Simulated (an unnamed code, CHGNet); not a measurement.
For rock-salt AgBr, the machine-learned potential CHGNet 0.3.0 (trained on PBE and PBE+U data) gives:

```
Quantity                          Result
------------------------------  --------
lattice constant a               5.874 Å
elastic constant C11            32.9 GPa
elastic constant C44            4.41 GPa
Voigt–Reuss–Hill shear modulus  3.60 GPa
```

### Question
What does Hartree–Fock (unnamed code, PAW) give for the same quantities?

### Answer

- lattice constant a: 6.247 Å (goes up by 6.4 %)
- elastic constant C11: 27.7 GPa (falls by 16 %)
- elastic constant C44: 8.69 GPa (grows by 97 %)
- Voigt–Reuss–Hill shear modulus: 6.85 GPa (grows by 90 %)

For comparison: lattice constant a 5.772 Å (measured, temperature not stated, no zero-point or thermal correction; as tabulated in Jana et al. (2018), arXiv:1803.03840); elastic constant C11 63.1 GPa (measured, 195 K, not corrected to a static lattice; as tabulated in Jochym and Parlinski (2001), arXiv:1301.6254); elastic constant C44 7.65 GPa (measured, 195 K, not corrected to a static lattice; as tabulated in Jochym and Parlinski (2001), arXiv:1301.6254).

Changes are worked out from the printed values.

Unless a cell is named, each level is at its own relaxed cell (CHGNet 0.3.0 25.33, Hartree–Fock 30.48 Å³/atom).

Caveats: the Hartree–Fock cell is over a tenth larger in volume than the measured one, in the same rock-salt phase; Hartree–Fock leaves out electron correlation, including dispersion, which helps to bind silver halides. The unnamed code's density-functional and Hartree–Fock values are scalar-relativistic unless marked +SOC, with PAW data made under PBE.
